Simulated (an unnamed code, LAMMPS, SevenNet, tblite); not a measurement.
# Ladder of methods for the elastic constant C11 of wurtzite ZnS (high-temperature phase)

Reference value: 131 GPa (measured, temperature not stated, no zero-point or thermal correction; as tabulated in Grünwald et al. (2012), arXiv:1201.2992).

```tsv
level (code)	value (GPa)	cell (Å³/atom)
ionic model hamad2002 (shell model, LAMMPS)	124	19.83
Stillinger–Weber CdTeZnSeHgS0.sw (LAMMPS)	109	19.75
GFN1-xTB (tblite)	(withheld)	22.48
SevenNet-0 (SevenNet)	114	20.26
LDA (unnamed code)	(withheld)	18.58
PBE (unnamed code)	115	20.18
PBEsol (unnamed code)	126	19.22
r²SCAN (unnamed code)	(withheld)	19.59
HSE06 (unnamed code)	123	19.98
```

### Question
Some entries are withheld; supply them.

### Answer

- GFN1-xTB (tblite), value (GPa): 79.0
- LDA (unnamed code), value (GPa): 137
- r²SCAN (unnamed code), value (GPa): 128

Differences against the reference: ionic model hamad2002 -5.3 %, Stillinger–Weber CdTeZnSeHgS0.sw -16.8 %, GFN1-xTB -40 %, SevenNet-0 -13.0 %, LDA +4.6 %, PBE -12.2 %, PBEsol -3.8 %, r²SCAN -2.3 %, HSE06 -6.1 %.

Leaving aside ionic model hamad2002, Stillinger–Weber CdTeZnSeHgS0.sw, which can be fitted to such values or carry a doubt: The reference's temperature isn't stated, so close values are not ranked against it. Off by more than 25 % (a bound picked here): GFN1-xTB (-40 %).

The reference has no zero-point or thermal correction, while the calculations are for a static lattice, so the differences are not the levels' errors alone. A static lattice is as a rule stiffer than a warm one, by over a tenth in soft solids.  Stillinger–Weber CdTeZnSeHgS0.sw: the potential file covers more elements than this solid holds. GFN1-xTB: the method was fitted mainly to molecules. GFN1-xTB: the run uses a supercell at the zone centre in place of a k mesh. Each level is taken at its own relaxed cell. Cutoffs and k meshes differ between the levels. The unnamed code's density-functional and Hartree–Fock values are scalar-relativistic unless marked +SOC, with PAW data made under PBE.

Empirical potentials (Stillinger–Weber CdTeZnSeHgS0.sw, ionic model hamad2002) are fitted to chosen data, which need not cover the solid at hand: agreement can be built in, and what lay outside the fit can be far off. Machine-learned potentials (SevenNet-0) are trained on DFT data, which may include these solids.

Differences are worked out from the printed values.
